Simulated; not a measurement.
System: PbCl2 (Pnma, No. 62). Method: PBE (PAW).

Settings: plane-wave cutoff 500 eV, 8×4×4 k mesh (along the axes of the cell as run), gaussian smearing 0.02 eV, scalar-relativistic PAW data made under PBE.

Computed at the level's own relaxed cell.

**Question.** Estimate the equilibrium volume per atom and band gap that the calculation returns.

**Answer.** 
* **equilibrium volume per atom**: 28.22 Å³/atom
* **band gap**: 3.75 eV (on the SCF k mesh)

Measured, for comparison: band gap 4.86 eV (temperature not stated, no zero-point or thermal correction; as tabulated in Jishi et al. (2016), arXiv:1606.03425).

Note: the volume lies 8 % above that of the published cell.

Spin–orbit coupling is not included; with these elements it can move the gap by several tenths of an eV or more.

Static lattice: no zero-point or thermal effects.

The result took very roughly 10 core-minutes.

The program is an electronic-structure code.
